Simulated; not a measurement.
# NH₂Cl (triplet): one geometry, many settings at distance Cl1–H2 along a hydrogen transfer = 1.613 Å

Aim: run NH₂Cl (triplet) at one geometry under a spread of methods and options, and see what each costs and gives.

The runs use an electronic-structure code, Gaussian basis; the settings change from run to run.

5 further runs of the same task are left out: 5 that didn't finish.

## Step 1: What is computed

The geometry derives from fragments relaxed apart (PBE0/def2-TZVP) and kept rigid, so it is no stationary point. A hydrogen atom is moved between rigid fragments.

4 atoms, charge 0, spin multiplicity 3.

Atoms are counted from 1 here; the program's logs count them from 0.

Bond lengths: Cl1–H2 1.613 Å, H2–N3 1.040 Å, N3–H4 1.040 Å. Angles: Cl1–H2–N3 180.0°, H2–N3–H4 105.0°.

## Step 2: CCSD on ROHF/STO-3G

in.yaml reads:

```yaml
crystal:
  periodic: [false, false, false]
  atoms:
    - {symbol: Cl, position_ang: [-0.810692, 0.019664, 0.000000]}
    - {symbol: H, position_ang: [0.802308, 0.019664, 0.000000]}
    - {symbol: N, position_ang: [1.842308, 0.019664, 0.000000]}
    - {symbol: H, position_ang: [2.111389, -0.984563, 0.000000]}
basis:
  gaussian: {orbitals: STO-3G}
magnetization: {spin_polarized: false, initial_magnetization: 2}
correlation: {method: ccsd, electrons: outside_noble_gas}
accuracy: high
scf: {lower_state_search: off}
output: {forces: true}
```

On the command line:

```console
> dft run in.yaml --threads 1 --pin off --events-out ev --progress --plain --max-ram 2393MiB
```

Standard output, shortened:

```text
Functional definition: HF
  name "HF"
  cite "Fock, Z. Phys. 61, 126 (1930) doi:10.1007/BF01340294"
  parent pbe
[...]
248 factors; integrals over basis functions are off by at most 2.6e-8 eV
[...]
mean field -13860.11795898 eV, -509.3499402673 hartree, gradient 2.2e-8 eV, S^2 2.000000; 0 other end points of the search recorded, 0 dependent functions left out
6 core orbitals not correlated: weight in the atoms' cores, before any rotation towards them, 1.000 or more for the frozen orbitals, at most 0.000 for the correlated occupied ones
reference -13860.11795898 eV, -509.3499402673 hartree; 8, 6 occupied and 2, 4 virtual orbitals, 248 factors
second order -0.99108020 eV of doubles, -0.10845564 eV of singles
cycle   1  -1.41218064 eV  change   -3.1e-1 eV  update   5.0e-2
[...]
cycle  27  -1.62941115 eV  change  -1.5e-10 eV  update  5.3e-10
[...]
Total energy: -13861.74737013 eV, -509.4098200225 hartree
Atom 0 at    -0.810692     0.019664     0.000000 Å, force    -1.596344    -0.183106     0.000000 eV/Å
Atom 1 at     0.802308     0.019664     0.000000 Å, force    -3.766311     0.085048    -0.000000 eV/Å
Atom 2 at     1.842308     0.019664     0.000000 Å, force     5.072343     2.658143     0.000000 eV/Å
Atom 3 at     2.111389    -0.984563     0.000000 Å, force     0.290312    -2.560084    -0.000000 eV/Å
Dipole moment:     0.246645    -0.293067    -0.000000 e Å
Checks for a lower state left out: starts, cluster_reference, orbital_swaps, neighbouring_geometries, increment
```

It took 0.3 s on 1 thread of Arm Neoverse V2, shared host.

From the report: correlation -1.6294 eV; T1 0.029; largest double amplitude 0.08.

## Step 3: CCSD(T) on UHF/6-31G*

in.yaml reads:

```yaml
crystal:
  periodic: [false, false, false]
  atoms:
    - {symbol: Cl, position_ang: [-0.810692, 0.019664, 0.000000]}
    - {symbol: H, position_ang: [0.802308, 0.019664, 0.000000]}
    - {symbol: N, position_ang: [1.842308, 0.019664, 0.000000]}
    - {symbol: H, position_ang: [2.111389, -0.984563, 0.000000]}
basis:
  gaussian: {orbitals: "6-31G*"}
magnetization: {spin_polarized: true, initial_magnetization: 2}
correlation: {method: ccsd_t, electrons: outside_noble_gas}
scf: {lower_state_search: full}
```

Same command.

Standard output, shortened:

```text
Functional definition: HF
  name "HF"
  cite "Fock, Z. Phys. 61, 126 (1930) doi:10.1007/BF01340294"
  parent pbe
[...]
364 factors; integrals over basis functions are off by at most 8.3e-4 eV
[...]
mean field -14013.16158540 eV, -514.9741898014 hartree, gradient 2.6e-6 eV, S^2 2.037752; 17 other end points of the search recorded, 0 dependent functions left out
determinant -14013.16158540 eV, -514.9741898014 hartree, with singles and doubles -14020.92124459 eV, -515.2593520171 hartree
determinant -14012.34846860 eV, -514.9443083103 hartree, with singles and doubles -14019.96267704 eV, -515.2241253092 hartree
determinant -14012.31242626 eV, -514.9429837786 hartree, with singles and doubles -14019.91041846 eV, -515.2222048418 hartree
determinant -14010.59268902 eV, -514.8797846008 hartree, with singles and doubles -14018.30368236 eV, -515.1631583792 hartree
determinant -14010.52714092 eV, -514.8773757525 hartree, with singles and doubles -14018.04993253 eV, -515.1538332449 hartree
determinant -14009.92958708 eV, -514.8554160537 hartree, with singles and doubles -14018.08754678 eV, -515.1552155431 hartree
6 core orbitals not correlated: weight in the atoms' cores, before any rotation towards them, 1.000 or more for the frozen orbitals, at most 0.000 for the correlated occupied ones
reference -14013.16158540 eV, -514.9741898014 hartree; 8, 6 occupied and 24, 26 virtual orbitals, 364 factors
second order -6.80867412 eV of doubles, -0.00000000 eV of singles
cycle   1  -7.76003573 eV  change   -3.8e-4 eV  update   2.8e-3
[...]
cycle  10  -7.76253126 eV  change   -9.2e-6 eV  update   1.3e-5
perturbative correction -0.14549752 eV, -0.0053469351 hartree
Total energy: -14021.06961417 eV, -515.2648044986 hartree
```

Wall time 3.3 s (1 thread of Arm Neoverse V2, shared host).

From the report: ⟨S²⟩ of the determinant 2.038 (pure triplet: 2.00); correlation -7.9080 eV; T1 0.022; largest double amplitude 0.04.

## Step 4: BCCD on ROHF/cc-pVDZ

in.yaml reads:

```yaml
crystal:
  periodic: [false, false, false]
  atoms:
    - {symbol: Cl, position_ang: [-0.810692, 0.019664, 0.000000]}
    - {symbol: H, position_ang: [0.802308, 0.019664, 0.000000]}
    - {symbol: N, position_ang: [1.842308, 0.019664, 0.000000]}
    - {symbol: H, position_ang: [2.111389, -0.984563, 0.000000]}
basis:
  gaussian: {orbitals: cc-pVDZ, fitting: {mean_field: def2-universal-jkfit}}
magnetization: {spin_polarized: false, initial_magnetization: 2}
correlation: {method: bccd, electrons: all}
scf: {lower_state_search: off}
output: {forces: true}
```

Same command.

Standard output, shortened:

```text
Functional definition: HF
  name "HF"
  cite "Fock, Z. Phys. 61, 126 (1930) doi:10.1007/BF01340294"
  parent pbe
[...]
241 factors; integrals over basis functions are off by at most 2.2e-1 eV
[...]
mean field -14013.77703681 eV, -514.9968072233 hartree, gradient 4.8e-6 eV, S^2 2.000000; 0 other end points of the search recorded, 0 dependent functions left out
reference -14013.77703681 eV, -514.9968072233 hartree; 14, 12 occupied and 28, 30 virtual orbitals, 241 factors
second order -7.74592699 eV of doubles, -0.20119886 eV of singles
cycle   1  -8.60010187 eV  change   -6.5e-1 eV  update   6.6e-2
[...]
cycle  20  -8.84161309 eV  change   -3.2e-7 eV  update   2.2e-7
[...]
Total energy: -14022.61864990 eV, -515.3217305115 hartree
Atom 0 at    -0.810692     0.019664     0.000000 Å, force    -1.000862    -0.206970    -0.000000 eV/Å
Atom 1 at     0.802308     0.019664     0.000000 Å, force    -1.593961     0.360929     0.000000 eV/Å
Atom 2 at     1.842308     0.019664     0.000000 Å, force     2.740717    -0.052822    -0.000000 eV/Å
Atom 3 at     2.111389    -0.984563     0.000000 Å, force    -0.145894    -0.101137     0.000000 eV/Å
Dipole moment:     0.222332    -0.301558     0.000000 e Å
Checks for a lower state left out: starts, cluster_reference, orbital_swaps, neighbouring_geometries, increment
```

Run time: 10 s. Hardware: 1 thread of Arm Neoverse V2, shared host.

From the report: correlation -8.8416 eV; largest double amplitude 0.03.

## Step 5: CCSD(T) on UHF/cc-pVDZ

in.yaml reads:

```yaml
crystal:
  periodic: [false, false, false]
  atoms:
    - {symbol: Cl, position_ang: [-0.810692, 0.019664, 0.000000]}
    - {symbol: H, position_ang: [0.802308, 0.019664, 0.000000]}
    - {symbol: N, position_ang: [1.842308, 0.019664, 0.000000]}
    - {symbol: H, position_ang: [2.111389, -0.984563, 0.000000]}
basis:
  gaussian: {orbitals: cc-pVDZ}
magnetization: {spin_polarized: true, initial_magnetization: 2}
correlation: {method: ccsd_t, electrons: outside_noble_gas}
accuracy: high
output: {forces: true}
```

Same command.

Standard output, shortened:

```text
Functional definition: HF
  name "HF"
  cite "Fock, Z. Phys. 61, 126 (1930) doi:10.1007/BF01340294"
  parent pbe
[...]
855 factors; integrals over basis functions are off by at most 3.8e-9 eV
[...]
mean field -14014.15287323 eV, -515.0106189573 hartree, gradient 3.6e-8 eV, S^2 2.037232; 12 other end points of the search recorded, 0 dependent functions left out
determinant -14014.15287323 eV, -515.0106189573 hartree, with singles and doubles -14022.43392676 eV, -515.3149420614 hartree
determinant -14013.31090682 eV, -514.9796772622 hartree, with singles and doubles -14021.42801561 eV, -515.2779755085 hartree
determinant -14013.27241931 eV, -514.9782628724 hartree, with singles and doubles -14021.37189129 eV, -515.2759129775 hartree
determinant -14011.60639987 eV, -514.9170377872 hartree, with singles and doubles -14019.81632032 eV, -515.2187467988 hartree
6 core orbitals not correlated: weight in the atoms' cores, before any rotation towards them, 1.000 or more for the frozen orbitals, at most 0.000 for the correlated occupied ones
reference -14014.15287323 eV, -515.0106189573 hartree; 8, 6 occupied and 28, 30 virtual orbitals, 855 factors
second order -7.32370044 eV of doubles, -0.00000000 eV of singles
cycle   1  -8.28128769 eV  change   -2.3e-4 eV  update   2.8e-3
[...]
cycle  26  -8.28371854 eV  change    1.3e-9 eV  update   1.2e-9
perturbative correction -0.16213788 eV, -0.0059584571 hartree
[...]
Total energy: -14022.59872965 eV, -515.3209984557 hartree
Atom 0 at    -0.810692     0.019664     0.000000 Å, force    -0.946719    -0.219721     0.000000 eV/Å
Atom 1 at     0.802308     0.019664     0.000000 Å, force    -1.792519     0.407430    -0.000000 eV/Å
Atom 2 at     1.842308     0.019664     0.000000 Å, force     2.841485     0.022315     0.000000 eV/Å
Atom 3 at     2.111389    -0.984563     0.000000 Å, force    -0.102247    -0.210024    -0.000000 eV/Å
Dipole moment:     0.242399    -0.297173    -0.000000 e Å
```

Wall time 15 s (1 thread of Arm Neoverse V2, shared host).

From the report: ⟨S²⟩ of the determinant 2.037 (pure triplet: 2.00); correlation -8.4459 eV; T1 0.022; largest double amplitude 0.03.

## Step 6: CASSCF(4,7)/6-31G*

in.yaml reads:

```yaml
crystal:
  periodic: [false, false, false]
  atoms:
    - {symbol: Cl, position_ang: [-0.810692, 0.019664, 0.000000]}
    - {symbol: H, position_ang: [0.802308, 0.019664, 0.000000]}
    - {symbol: N, position_ang: [1.842308, 0.019664, 0.000000]}
    - {symbol: H, position_ang: [2.111389, -0.984563, 0.000000]}
basis:
  gaussian: {orbitals: "6-31G*", point_charges: [{charge: 1.00, position_ang: [5.571, -0.707, 0.096]}]}
magnetization: {spin_polarized: false, initial_magnetization: 2}
correlation: {active_space: {window: {electrons: 4, orbitals: 7}}}
scf: {lower_state_search: off}
output: {forces: true}
```

The command is unchanged.

Standard output, shortened:

```text
Functional definition: HF
  name "HF"
  cite "Fock, Z. Phys. 61, 126 (1930) doi:10.1007/BF01340294"
  parent pbe
[...]
364 factors; integrals over basis functions are off by at most 8.3e-4 eV
[...]
mean field -14012.85078060 eV, -514.9627679356 hartree, gradient 2.0e-6 eV, S^2 2.000000; 0 other end points of the search recorded, 0 dependent functions left out
reference -14012.85078060 eV, -514.9627679356 hartree; 14, 12 occupied and 24, 26 virtual orbitals, 364 factors
state -14013.52264395 eV, -514.9874584584 hartree
[...]
Total energy: -14013.52264395 eV, -514.9874584584 hartree
Atom 0 at    -0.810692     0.019664     0.000000 Å, force    -3.018898    -0.010644    -0.000397 eV/Å
Atom 1 at     0.802308     0.019664     0.000000 Å, force     2.784010    -0.035032    -0.004637 eV/Å
Atom 2 at     1.842308     0.019664     0.000000 Å, force     1.067993    -0.997280     0.018784 eV/Å
Atom 3 at     2.111389    -0.984563     0.000000 Å, force    -0.774892     0.905611    -0.011506 eV/Å
Dipole moment:    -0.281161    -0.312897    -0.001938 e Å
Checks for a lower state left out: stability, starts, cluster_reference, orbital_swaps, neighbouring_geometries, increment
```

Run time: 3.1 s. Hardware: 1 thread of Arm Neoverse V2, shared host.

From the report: 441 determinants; active occupations 1.98, 1.00, 1.00, 0.01, 0.01, 0.00, 0.00.

## Step 7: MRCISD+Q(4,4)/6-31G

in.yaml reads:

```yaml
crystal:
  periodic: [false, false, false]
  atoms:
    - {symbol: Cl, position_ang: [-0.810692, 0.019664, 0.000000]}
    - {symbol: H, position_ang: [0.802308, 0.019664, 0.000000]}
    - {symbol: N, position_ang: [1.842308, 0.019664, 0.000000]}
    - {symbol: H, position_ang: [2.111389, -0.984563, 0.000000]}
basis:
  gaussian: {orbitals: 6-31G}
magnetization: {spin_polarized: false, initial_magnetization: 2}
correlation: {method: fic_mrcisd_q, electrons: outside_noble_gas, active_space: {window: {electrons: 4, orbitals: 4}}}
accuracy: high
```

Launched as before.

Standard output, shortened:

```text
Functional definition: HF
  name "HF"
  cite "Fock, Z. Phys. 61, 126 (1930) doi:10.1007/BF01340294"
  parent pbe
[...]
561 factors; integrals over basis functions are off by at most 3.2e-9 eV
[...]
mean field -14012.07852792 eV, -514.9343881732 hartree, gradient 9.8e-8 eV, S^2 2.000000; 16 other end points of the search recorded, 0 dependent functions left out
reference -14012.07852792 eV, -514.9343881732 hartree; 14, 12 occupied and 12, 14 virtual orbitals, 561 factors
state -14012.75023688 eV, -514.9590730222 hartree
contracted CI cycle   1: correlation 0.00000000 eV, 0.0000000000 hartree, residual 1.50e1 eV
contracted CI cycle   2: correlation -3.14102344 eV, -0.1154304825 hartree, residual 2.64e0 eV
contracted CI cycle   3: correlation -3.26215946 eV, -0.1198821489 hartree, residual 7.02e-1 eV
contracted CI cycle   4: correlation -3.27247156 eV, -0.1202611116 hartree, residual 2.49e-1 eV
[...]
contracted CI cycle  15: correlation -3.34848233 eV, -0.1230544558 hartree, residual 1.49e-4 eV
contracted CI cycle  16: correlation -3.34848233 eV, -0.1230544559 hartree, residual 6.42e-5 eV
contracted CI cycle  17: correlation -3.34848233 eV, -0.1230544559 hartree, residual 2.90e-5 eV
contracted CI cycle  18: correlation -3.34848233 eV, -0.1230544559 hartree, residual 1.35e-5 eV
contracted CI cycle  19: correlation -3.34848233 eV, -0.1230544559 hartree, residual 5.77e-6 eV
state -14012.67816732 eV, -514.9564245146 hartree; corrected -14016.25442209 eV, -515.0878494535 hartree
state -14012.67816732 eV, -514.9564245146 hartree; corrected -14016.25442209 eV, -515.0878494535 hartree
the orbitals are reached from a further start. From the first start the search ends at -14012.75023264 eV, -514.9590728664 hartree
WARN: the results are in doubt because another end's mean lies 0.072 eV lower, and its corrected mean 0.039 eV higher
Total energy: -14016.25442209 eV, -515.0878494535 hartree
In doubt: another end's mean lies 0.072 eV lower, and its corrected mean 0.039 eV higher
```

Run time: 2.5 s. Hardware: 1 thread of Arm Neoverse V2, shared host.

From the report: 18 determinants; active occupations 1.98, 1.00, 1.00, 0.02. The program marks this result as in doubt; its last lines say why.

## Step 8: CCSDT/cc-pVDZ

in.yaml, as its differences from that of step 7:

```diff
@@ -8,5 +8,5 @@
 basis:
-  gaussian: {orbitals: 6-31G}
+  gaussian: {orbitals: cc-pVDZ}
 magnetization: {spin_polarized: false, initial_magnetization: 2}
-correlation: {method: fic_mrcisd_q, electrons: outside_noble_gas, active_space: {window: {electrons: 4, orbitals: 4}}}
-accuracy: high
+hamiltonian: {xc: {name: B3LYP}}
+correlation: {method: ccsdt, electrons: outside_noble_gas}
```

Same command.

Standard output, shortened:

```text
Functional definition: B3LYP
  name "B3LYP"
  cite "Stephens, Devlin, Chabalowski & Frisch, J. Phys. Chem. 98, 11623 (1994) doi:10.1021/j100096a001"
  cite "Becke, Phys. Rev. A 38, 3098 (1988) doi:10.1103/PhysRevA.38.3098"
  cite "Lee, Yang & Parr, Phys. Rev. B 37, 785 (1988) doi:10.1103/PhysRevB.37.785"
  cite "Vosko, Wilk & Nusair, Can. J. Phys. 58, 1200 (1980) doi:10.1139/p80-159"
[...]
772 factors; integrals over basis functions are off by at most 2.6e-7 eV
[...]
mean field -14042.09911724 eV, -516.0376244821 hartree, gradient 4.3e-6 eV, S^2 2.000000; 4 other end points of the search recorded, 0 dependent functions left out
[...]
6 core orbitals not correlated: weight in the atoms' cores, before any rotation towards them, 1.000 or more for the frozen orbitals, at most 0.000 for the correlated occupied ones
reference -14013.37283990 eV, -514.9819532612 hartree; 8, 6 occupied and 28, 30 virtual orbitals, 772 factors
second order -7.95043049 eV of doubles, -0.41707526 eV of singles
cycle   1  -8.69292424 eV  change   -6.0e-1 eV  update   6.5e-2
[...]
cycle  23  -9.18292307 eV  change   -5.8e-7 eV  update   1.4e-6
WARN: these amplitudes may be one of several solutions (largest doubles amplitude 0.05, level shift 1.32 eV)
Total energy: -14022.55576297 eV, -515.3194194595 hartree
```

Run time: 18 s. Hardware: 1 thread of Arm Neoverse V2, shared host.

From the report: correlation -9.1829 eV; T1 0.026; largest double amplitude 0.05. The orbitals are Kohn-Sham ones, so correlation energy and T1 don't compare with those on Hartree-Fock orbitals. The report flags that the cluster equations may have other roots.

## Step 9: CCSDT on UHF/cc-pVDZ

in.yaml, as its differences from that of step 8:

```diff
@@ -9,4 +9,3 @@
   gaussian: {orbitals: cc-pVDZ}
-magnetization: {spin_polarized: false, initial_magnetization: 2}
-hamiltonian: {xc: {name: B3LYP}}
+magnetization: {spin_polarized: true, initial_magnetization: 2}
 correlation: {method: ccsdt, electrons: outside_noble_gas}
```

Launched as before.

Standard output, shortened:

```text
Functional definition: HF
  name "HF"
  cite "Fock, Z. Phys. 61, 126 (1930) doi:10.1007/BF01340294"
  parent pbe
[...]
772 factors; integrals over basis functions are off by at most 2.6e-7 eV
[...]
mean field -14014.15287318 eV, -515.0106189553 hartree, gradient 2.0e-6 eV, S^2 2.037232; 12 other end points of the search recorded, 0 dependent functions left out
determinant -14014.15287318 eV, -515.0106189553 hartree, with singles and doubles -14022.43392658 eV, -515.3149420547 hartree
determinant -14013.31090676 eV, -514.9796772602 hartree, with singles and doubles -14021.42801518 eV, -515.2779754925 hartree
determinant -14013.27241925 eV, -514.9782628704 hartree, with singles and doubles -14021.37189115 eV, -515.2759129725 hartree
determinant -14011.60639982 eV, -514.9170377853 hartree, with singles and doubles -14019.81631986 eV, -515.2187467822 hartree
6 core orbitals not correlated: weight in the atoms' cores, before any rotation towards them, 1.000 or more for the frozen orbitals, at most 0.000 for the correlated occupied ones
reference -14014.15287318 eV, -515.0106189553 hartree; 8, 6 occupied and 28, 30 virtual orbitals, 772 factors
second order -7.32370045 eV of doubles, -0.00000000 eV of singles
cycle   1  -8.00222347 eV  change   -6.8e-1 eV  update   6.8e-2
[...]
cycle  25  -8.46852921 eV  change   -1.1e-6 eV  update   7.6e-7
Total energy: -14022.62140239 eV, -515.3218316636 hartree
```

It took 21 s on 1 thread of Arm Neoverse V2, shared host.

From the report: ⟨S²⟩ of the determinant 2.037 (pure triplet: 2.00); correlation -8.4685 eV; T1 0.024; largest double amplitude 0.05.

## Step 10: The runs in one table

Where basis and cores are those of an earlier UCCSDT(Q)/cc-pVDZ run (-14022.6364 eV), and the state is the same kind, the miss against it is given. † marks a result that the program doubts.

| level | correlated | functions | energy (eV) | from UCCSDT(Q) (meV) | time |
| --- | --- | --- | --- | --- | --- |
| CCSD on ROHF/STO-3G | outside noble gas | 16 | -13861.7474 |  | 0.3 s |
| CCSD(T) on UHF/6-31G* | outside noble gas | 38 | -14021.0696 |  | 3.3 s |
| BCCD on ROHF/cc-pVDZ | all | 42 | -14022.6186 |  | 10 s |
| CCSD(T) on UHF/cc-pVDZ | outside noble gas | 42 | -14022.5987 | 37.7 | 15 s |
| CASSCF(4,7)/6-31G* (beside a point charge) |  | 38 | -14013.5226 |  | 3.1 s |
| MRCISD+Q(4,4)/6-31G † | outside noble gas | 26 | -14016.2544 |  | 2.5 s |
| CCSDT/cc-pVDZ (on B3LYP orbitals) † | outside noble gas | 42 | -14022.5558 | 80.7 | 18 s |
| CCSDT on UHF/cc-pVDZ | outside noble gas | 42 | -14022.6214 | 15.0 | 21 s |

## Step 11: Outcome

```
quantity                       value
    runs                           8
quickest  CCSD on ROHF/STO-3G, 0.3 s
 slowest  CCSDT on UHF/cc-pVDZ, 21 s
```

**Reading.** Total energies in different bases, with other cores or another treatment of relativity can't be set against each other. CCSDT on UHF/cc-pVDZ took 70 times as long as CCSD on ROHF/STO-3G; the jobs differ in more than the method. Among the correlated runs with a miss given, it spans +15 to +81 meV. Cores frozen from Kohn-Sham orbitals shift the total energy.
